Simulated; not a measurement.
CsPbI3 (cubic perovskite): measured values beside static-lattice DFT from the program (plane waves, PAW), each functional on its own relaxed cell.

Basis and source of the measured values:
- a, V: high temperature; as given in Mikhail O. Nestoklon, Erik Kirstein, Dmitri R. Yakovlev et al., Nano Letters (2023), arXiv:2305.10586

```json
[
 {"quantity": "a (Å)", "measured": "6.289", "HSE06": "6.364", "LDA": "6.132", "PBE": "6.390", "PBEsol": "6.238", "r²SCAN": "6.333"},
 {"quantity": "V (Å³/atom)", "measured": "49.75", "HSE06": "51.55", "LDA": "46.11", "PBE": "52.19", "PBEsol": "48.55", "r²SCAN": "50.79"}
]
```

Where the basis is not the static lattice, differences also hold thermal and zero-point effects, which the calculations leave out.

Not the usual ambient phase: CsPbI3, cubic perovskite. All cells were relaxed under the symmetry of their starts (and spin orders); stability against distortions was not tested throughout. Spin–orbit coupling is left out wherever it is not named.

Potentials: the later of the program's two PAW sets.

The program is a plane-wave DFT code.
